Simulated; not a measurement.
# H₃S+ (triplet): one geometry, many settings at distance S1–H3 = 4.029 Å

What do other methods and options give for H₃S+ (triplet) at this geometry, and how long do they take?

Method: the settings change from run to run; program: unnamed code, Gaussian basis.

14 further runs of the same task are left out: 7 that didn't finish, 7 set aside as unsound or not needed.

### 1 The geometry

The geometry derives from a PBE0/def2-TZVP stationary point (not a proven minimum). One bond is set to the value named and the two fragments are kept rigid.

4 atoms, charge 1, spin multiplicity 3.

Atoms are counted from 1 here; the program's logs count them from 0.

Bond lengths: S1–H2 1.357 Å, S1–H4 1.520 Å. Angles: H2–S1–H4 89.9°.

### 2 CISDT/STO-3G

in.yaml

```yaml
crystal:
  periodic: [false, false, false]
  atoms:
    - {symbol: S, position_ang: [0.000000, -0.039195, -0.072068]}
    - {symbol: H, position_ang: [0.000000, 1.318285, -0.072068]}
    - {symbol: H, position_ang: [0.000000, -0.034130, 3.956929]}
    - {symbol: H, position_ang: [0.000000, -0.037284, -1.592195]}
basis:
  gaussian: {orbitals: STO-3G}
total_charge: 1
magnetization: {spin_polarized: false, initial_magnetization: 2}
correlation: {active_space: {ras: {orbitals: [3, 2, 2], electrons: 8, max_holes: 3, max_particles: 3}, fixed_orbitals: true}}
```

On the command line:

```bash
$ dft run in.yaml --threads 1 --pin off --events-out ev --progress --plain --max-ram 2393MiB
```

Output:

```text
Functional definition: HF
  name "HF"
  cite "Fock, Z. Phys. 61, 126 (1930) doi:10.1007/BF01340294"
  parent pbe
  exchange = exact_x
  correlation = 0
126 factors; integrals over basis functions are off by at most 2.0e-5 eV
mean field evaluation 1: about -10735.1143 eV, gradient 5.7e0 eV
mean field evaluation 2: about -10735.1180 eV, gradient 5.7e0 eV
mean field evaluation 4: about -10735.2774 eV, gradient 3.3e-1 eV
mean field evaluation 8: about -10735.2792 eV, gradient 3.8e-3 eV
mean field -10735.27916825 eV, -394.5142327998 hartree, gradient 3.1e-6 eV, S^2 2.000000; 0 other end points of the search recorded, 0 dependent functions left out
reference -10735.27916825 eV, -394.5142327998 hartree; 10, 8 occupied and 2, 4 virtual orbitals, 126 factors
state -10736.66851338 eV, -394.5652902915 hartree
Total energy: -10736.66851338 eV, -394.5652902915 hartree
```

Wall time 0.09 s (1 thread of Arm Neoverse V1, shared host).

From the report: 504 determinants.

### 3 NEVPT4(SD)(2,8)/6-31G

Changes to in.yaml since step 2:

```diff
@@ -8,5 +8,5 @@
 basis:
-  gaussian: {orbitals: STO-3G}
+  gaussian: {orbitals: 6-31G, fitting: {mean_field: def2-universal-jkfit}}
 total_charge: 1
 magnetization: {spin_polarized: false, initial_magnetization: 2}
-correlation: {active_space: {ras: {orbitals: [3, 2, 2], electrons: 8, max_holes: 3, max_particles: 3}, fixed_orbitals: true}}
+correlation: {method: fic_nevpt4_sd, electrons: all, active_space: {window: {electrons: 2, orbitals: 8}}}
```

The command is unchanged.

Output:

```text
Functional definition: HF
  name "HF"
  cite "Fock, Z. Phys. 61, 126 (1930) doi:10.1007/BF01340294"
  parent pbe
  exchange = exact_x
  correlation = 0
182 factors; integrals over basis functions are off by at most 2.1e-1 eV
mean field evaluation 1: about -10850.2963 eV, gradient 1.1e1 eV
mean field evaluation 2: about -10850.8724 eV, gradient 2.3e0 eV
mean field evaluation 4: about -10850.9150 eV, gradient 6.4e-1 eV
mean field evaluation 8: about -10850.9251 eV, gradient 2.4e-6 eV
mean field -10850.92511434 eV, -398.7641429306 hartree, gradient 2.4e-6 eV, S^2 2.000000; 0 other end points of the search recorded, 0 dependent functions left out
reference -10850.92511434 eV, -398.7641429306 hartree; 10, 8 occupied and 9, 11 virtual orbitals, 182 factors
state -10850.92514820 eV, -398.7641441752 hartree
state -10850.92514820 eV, -398.7641441752 hartree; corrected -10852.76113028 eV, -398.8316152723 hartree
WARN: 6 active orbitals are nearly empty or full. The corrections depend on them more than the energy does, and are more stable in an active space without them
Total energy: -10852.76113028 eV, -398.8316152723 hartree
```

It took 1.2 s on 1 thread of Arm Neoverse V1, shared host.

From the report: 24 determinants; active occupations 1.00, 1.00, 0.00, 0.00, 0.00, 0.00, 0.00, 0.00. The report marks this result as in doubt.

### 4 BCCD on UHF/cc-pVDZ

in.yaml

```yaml
crystal:
  periodic: [false, false, false]
  atoms:
    - {symbol: S, position_ang: [0.000000, -0.039195, -0.072068]}
    - {symbol: H, position_ang: [0.000000, 1.318285, -0.072068]}
    - {symbol: H, position_ang: [0.000000, -0.034130, 3.956929]}
    - {symbol: H, position_ang: [0.000000, -0.037284, -1.592195]}
basis:
  gaussian: {orbitals: cc-pVDZ}
total_charge: 1
magnetization: {spin_polarized: true, initial_magnetization: 2}
correlation: {method: bccd, electrons: outside_noble_gas, diis_vectors: 12}
```

The command is unchanged.

Output:

```text
Functional definition: HF
  name "HF"
  cite "Fock, Z. Phys. 61, 126 (1930) doi:10.1007/BF01340294"
  parent pbe
  exchange = exact_x
  correlation = 0
325 factors; integrals over basis functions are off by at most 1.4e-3 eV
mean field evaluation 1: about -10852.3618 eV, gradient 8.5e0 eV
mean field evaluation 2: about -10852.3839 eV, gradient 8.5e0 eV
mean field evaluation 4: about -10853.0975 eV, gradient 8.8e-1 eV
mean field evaluation 8: about -10853.1080 eV, gradient 1.8e-3 eV
mean field evaluation 16: about -10853.0835 eV, gradient 1.8e-1 eV
mean field evaluation 32: about -10850.0041 eV, gradient 3.5e-3 eV
mean field -10853.10802338 eV, -398.8443633583 hartree, gradient 2.6e-6 eV, S^2 2.014085; 1 other end points of the search recorded, 0 dependent functions left out
determinant -10853.10802338 eV, -398.8443633583 hartree, with singles and doubles -10857.02018257 eV, -398.9881325568 hartree
determinant -10850.00410597 eV, -398.7302964973 hartree, with singles and doubles -10853.92412551 eV, -398.8743545584 hartree
5 core orbitals not correlated: weight in the atoms' cores, before any rotation towards them, 1.000 or more for the frozen orbitals, at most 0.000 for the correlated occupied ones
reference -10853.10802338 eV, -398.8443633583 hartree; 5, 3 occupied and 23, 25 virtual orbitals, 325 factors
second order -3.20150554 eV of doubles, -0.00000000 eV of singles
cycle   1  -3.91034384 eV  change    1.8e-3 eV  update   1.4e-3
cycle   2  -3.91001417 eV  change    3.3e-4 eV  update   6.0e-4
cycle   3  -3.91007795 eV  change   -6.4e-5 eV  update   3.3e-4
cycle   4  -3.91020227 eV  change   -1.2e-4 eV  update   1.3e-4
cycle   5  -3.91021625 eV  change   -1.4e-5 eV  update   4.0e-5
cycle   6  -3.91021319 eV  change    3.1e-6 eV  update   1.0e-5
cycle   7  -3.91021634 eV  change   -3.2e-6 eV  update   4.0e-6
Total energy: -10857.01823972 eV, -398.9880611583 hartree
```

Wall time 0.78 s (1 thread of Arm Neoverse V1, shared host).

From the report: ⟨S²⟩ of the determinant 2.014 (pure triplet: 2.00); correlation -3.9102 eV; largest double amplitude 0.07.

### 5 BCCD on ROHF/6-31G

Changes to in.yaml since step 4:

```diff
@@ -8,5 +8,5 @@
 basis:
-  gaussian: {orbitals: cc-pVDZ}
+  gaussian: {orbitals: 6-31G, point_charges: [{charge: -1.00, position_ang: [3.285, 0.118, 0.963]}]}
 total_charge: 1
-magnetization: {spin_polarized: true, initial_magnetization: 2}
-correlation: {method: bccd, electrons: outside_noble_gas, diis_vectors: 12}
+magnetization: {spin_polarized: false, initial_magnetization: 2}
+correlation: {method: bccd, electrons: outside_noble_gas}
```

Launched as before.

Output:

```text
Functional definition: HF
  name "HF"
  cite "Fock, Z. Phys. 61, 126 (1930) doi:10.1007/BF01340294"
  parent pbe
  exchange = exact_x
  correlation = 0
237 factors; integrals over basis functions are off by at most 3.3e-4 eV
mean field evaluation 1: about -10854.3504 eV, gradient 1.0e1 eV
mean field evaluation 2: about -10854.3519 eV, gradient 1.0e1 eV
mean field evaluation 4: about -10854.9469 eV, gradient 1.0e0 eV
mean field evaluation 8: about -10854.9672 eV, gradient 2.6e-4 eV
mean field evaluation 16: about -10854.9645 eV, gradient 8.4e-2 eV
mean field evaluation 32: about -10851.8190 eV, gradient 2.7e0 eV
mean field -10854.96715489 eV, -398.9126851813 hartree, gradient 1.2e-6 eV, S^2 2.000000; 1 other end points of the search recorded, 0 dependent functions left out
determinant -10854.96715489 eV, -398.9126851813 hartree, with singles and doubles -10856.86105369 eV, -398.9822846782 hartree
determinant -10851.85645065 eV, -398.7983689087 hartree, with singles and doubles -10853.64017277 eV, -398.8639194879 hartree
5 core orbitals not correlated: weight in the atoms' cores, before any rotation towards them, 1.000 or more for the frozen orbitals, at most 0.000 for the correlated occupied ones
reference -10854.96715489 eV, -398.9126851813 hartree; 5, 3 occupied and 9, 11 virtual orbitals, 237 factors
second order -1.37034122 eV of doubles, -0.02147776 eV of singles
cycle   1  -1.89565022 eV  change   -1.8e-3 eV  update   4.5e-3
cycle   2  -1.89369782 eV  change    2.0e-3 eV  update   1.6e-3
cycle   3  -1.89302111 eV  change    6.8e-4 eV  update   9.9e-4
cycle   4  -1.89314059 eV  change   -1.2e-4 eV  update   2.1e-4
cycle   5  -1.89319537 eV  change   -5.5e-5 eV  update   5.7e-5
cycle   6  -1.89318732 eV  change    8.0e-6 eV  update   2.2e-5
cycle   7  -1.89318575 eV  change    1.6e-6 eV  update   7.1e-6
Total energy: -10856.86034064 eV, -398.9822584742 hartree
```

It took 0.27 s on 1 thread of Arm Neoverse V1, shared host.

From the report: correlation -1.8932 eV; largest double amplitude 0.08.

### 6 MRCISD+Q(8,7)/def2-mTZVP

Changes to in.yaml since step 5:

```diff
@@ -8,5 +8,6 @@
 basis:
-  gaussian: {orbitals: 6-31G, point_charges: [{charge: -1.00, position_ang: [3.285, 0.118, 0.963]}]}
+  gaussian: {orbitals: def2-mTZVP}
 total_charge: 1
 magnetization: {spin_polarized: false, initial_magnetization: 2}
-correlation: {method: bccd, electrons: outside_noble_gas}
+correlation: {method: fic_mrcisd_q, electrons: valence, active_space: {window: {electrons: 8, orbitals: 7}}}
+accuracy: high
```

The command is unchanged.

Output:

```text
Functional definition: HF
  name "HF"
  cite "Fock, Z. Phys. 61, 126 (1930) doi:10.1007/BF01340294"
  parent pbe
  exchange = exact_x
  correlation = 0
534 factors; integrals over basis functions are off by at most 5.0e-9 eV
mean field evaluation 1: about -10852.0368 eV, gradient 1.1e1 eV
mean field evaluation 2: about -10852.0380 eV, gradient 1.1e1 eV
mean field evaluation 4: about -10852.8374 eV, gradient 1.4e0 eV
mean field evaluation 8: about -10852.8703 eV, gradient 2.6e-4 eV
mean field -10852.87029045 eV, -398.8356268343 hartree, gradient 1.8e-8 eV, S^2 2.000000; 0 other end points of the search recorded, 0 dependent functions left out
reference -10852.87029045 eV, -398.8356268343 hartree; 10, 8 occupied and 21, 23 virtual orbitals, 534 factors
state -10854.09392743 eV, -398.8805946639 hartree
contracted CI cycle   1: correlation 0.00000000 eV, 0.0000000000 hartree, residual 1.33e1 eV
contracted CI cycle   2: correlation -2.49363480 eV, -0.0916393885 hartree, residual 2.54e0 eV
contracted CI cycle   3: correlation -2.57726211 eV, -0.0947126355 hartree, residual 4.46e-1 eV
contracted CI cycle   4: correlation -2.57982807 eV, -0.0948069330 hartree, residual 9.79e-2 eV
contracted CI cycle   5: correlation -2.57993860 eV, -0.0948109948 hartree, residual 2.17e-2 eV
contracted CI cycle   6: correlation -2.57994424 eV, -0.0948112022 hartree, residual 4.53e-3 eV
contracted CI cycle   7: correlation -2.57994447 eV, -0.0948112104 hartree, residual 9.07e-4 eV
contracted CI cycle   8: correlation -2.57994448 eV, -0.0948112107 hartree, residual 1.80e-4 eV
contracted CI cycle   9: correlation -2.57994448 eV, -0.0948112107 hartree, residual 3.74e-5 eV
contracted CI cycle  10: correlation -2.57994448 eV, -0.0948112107 hartree, residual 8.24e-6 eV
state -10854.09392743 eV, -398.8805946639 hartree; corrected -10856.78497888 eV, -398.9794889807 hartree
Total energy: -10856.78497888 eV, -398.9794889807 hartree
```

Run time: 2 s. Hardware: 1 thread of Arm Neoverse V1, shared host.

From the report: 600 determinants; active occupations 1.99, 1.97, 1.96, 1.00, 1.00, 0.05, 0.03.

### 7 CISD/x2c-TZVPPall

Changes to in.yaml since step 6:

```diff
@@ -8,6 +8,6 @@
 basis:
-  gaussian: {orbitals: def2-mTZVP}
+  gaussian: {orbitals: x2c-TZVPPall}
 total_charge: 1
 magnetization: {spin_polarized: false, initial_magnetization: 2}
-correlation: {method: fic_mrcisd_q, electrons: valence, active_space: {window: {electrons: 8, orbitals: 7}}}
-accuracy: high
+correlation: {active_space: {ras: {orbitals: [3, 2, 74], electrons: 8, max_holes: 2, max_particles: 2}, fixed_orbitals: true}}
+scf: {lower_state_search: off}
```

Launched as before.

Output:

```text
Functional definition: HF
  name "HF"
  cite "Fock, Z. Phys. 61, 126 (1930) doi:10.1007/BF01340294"
  parent pbe
  exchange = exact_x
  correlation = 0
these checks for a lower state are left out or cut short: stability, starts, cluster_reference, orbital_swaps, neighbouring_geometries, increment
465 factors; integrals over basis functions are off by at most 1.3e-3 eV
mean field evaluation 1: about -10881.9242 eV, gradient 1.2e1 eV
mean field evaluation 2: about -10881.9265 eV, gradient 1.2e1 eV
mean field evaluation 4: about -10882.7186 eV, gradient 1.6e0 eV
mean field evaluation 8: about -10882.7501 eV, gradient 1.4e-3 eV
mean field -10882.75008902 eV, -399.9336891786 hartree, gradient 1.1e-6 eV, S^2 2.000000; 0 other end points of the search recorded, 0 dependent functions left out
reference -10882.75008902 eV, -399.9336891786 hartree; 10, 8 occupied and 74, 76 virtual orbitals, 465 factors
state -10887.58900084 eV, -400.1115159079 hartree
Total energy: -10887.58900084 eV, -400.1115159079 hartree
Relativity: scalar
Checks for a lower state left out: stability, starts, cluster_reference, orbital_swaps, neighbouring_geometries, increment
```

It took 8 s on 1 thread of Arm Neoverse V1, shared host; peak memory 0.31 GiB.

From the report: 231,036 determinants.

### 8 All runs side by side

 † marks a result that the program doubts.

| level | correlated | functions | energy (eV) | time |
| --- | --- | --- | --- | --- |
| CISDT/STO-3G | outside noble gas | 12 | -10736.6685 | 0.09 s |
| NEVPT4(SD)(2,8)/6-31G † | all | 19 | -10852.7611 | 1.2 s |
| BCCD on UHF/cc-pVDZ | outside noble gas | 33 | -10857.0182 | 0.78 s |
| BCCD on ROHF/6-31G (beside a point charge) | outside noble gas | 19 | -10856.8603 | 0.27 s |
| MRCISD+Q(8,7)/def2-mTZVP | valence | 31 | -10856.7850 | 2 s |
| CISD/x2c-TZVPPall | outside noble gas | 84 | -10887.5890 | 8 s |

### 9 What came out

| quantity | value |
| --- | --- |
| runs | 6 |
| quickest | CISDT/STO-3G, 0.09 s |
| slowest | CISD/x2c-TZVPPall, 8 s |

Total energies in different bases, with other cores or another treatment of relativity can't be set against each other. CISD/x2c-TZVPPall took 89 times as long as CISDT/STO-3G; the jobs differ in more than the method.
